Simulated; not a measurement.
Results of r²SCAN (PAW) for chalcopyrite AgGaS2.

Numerical settings: plane-wave cutoff 560 eV, 8×8×8 k mesh, Fermi–Dirac smearing 0.01 eV, no spin polarisation, scalar-relativistic PAW data made under PBE.

Energies at three volumes about the minimum:

```tsv
V (Å³/atom)	E − E_lowest (meV/atom)
21.092	1.87
21.523	0.00
21.953	1.80
```

Task: Fit a parabola by hand: where is the minimum, and what is the bulk modulus?

Result: Slopes: (0.00 − 1.87)/(21.523 − 21.092) = -4.339 and (1.80 − 0.00)/(21.953 − 21.523) = 4.186 meV/Å³. Curvature E″ = 2 × (4.186 − (-4.339))/(21.953 − 21.092) = 19.803 meV/Å⁶. From the middle of the first interval, the slope vanishes at V0 = 21.3075 − (-4.339)/19.803 = 21.527 Å³/atom. B = V0 E″ = 21.527 × 19.803 meV/Å³ × 0.1602 GPa per meV/Å³ = 68.3 GPa. The full Birch–Murnaghan fit to all volumes gives V0 = 21.518 Å³/atom and B0 = 68.3 GPa.

Shape and atoms are relaxed at each volume.

Measured, for comparison: bulk modulus 67 GPa (temperature not stated, not corrected to a static lattice, our sources range from 60.0 to 72.2; as tabulated in Toher et al. (2017), arXiv:1611.05714). Computed (rounded) less measured: bulk modulus not scored (sources differ).

Note: the bulk modulus comes from volumes at which shape and atoms were relaxed.
